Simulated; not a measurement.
We consider bcc Na, described by PBEsol (PAW).

Run with plane-wave cutoff 520 eV, 18×18×18 k mesh, Fermi–Dirac smearing 0.05 eV, scalar-relativistic PAW data made under PBE.

Equation-of-state points:

| V (Å³/atom) | E − E_lowest (meV/atom) | P (GPa) |
|---|---|---|
| 34.119 | 3.48 | 0.541 |
| 34.845 | 1.48 | 0.342 |
| 35.571 | 0.35 | 0.161 |
| 36.297 | 0.00 | -0.004 |
| 37.023 | 0.36 | -0.154 |
| 37.749 | 1.37 | -0.291 |
| 38.475 | 2.98 | -0.415 |

### Question
Estimate the bulk modulus from the pressures at 35.571 and 37.023 Å³/atom, and compare it with a fit to all energies.

### Answer
B = −V dP/dV. Between V = 35.571 and 37.023 Å³/atom, dP/dV = (-0.154 − (0.161))/(37.023 − 35.571) = -0.217 GPa per Å³/atom; at the midpoint 36.297 Å³/atom this gives B ≈ 7.87 GPa. The third-order Birch–Murnaghan fit gives V0 = 36.279 Å³/atom, B0 = 7.9 GPa, B′ = 3.7, which lies within 1 % of that estimate.

Measured, for comparison: bulk modulus 7.9 GPa (0 K value with the zero-point phonon effect removed, sources range from 7.6 to 7.9; as tabulated in Mejia-Rodriguez and Trickey (2018), arXiv:1807.09216); equilibrium volume per atom 37.42 Å³/atom (static lattice: zero-point anharmonic expansion removed; as tabulated in Mejia-Rodriguez and Trickey (2018), arXiv:1807.09216). Computed less measured: bulk modulus +0.0 % (inside the range of the sources held), equilibrium volume per atom -3.0 %.

Computed values are for the static lattice.

The program is an electronic-structure code.
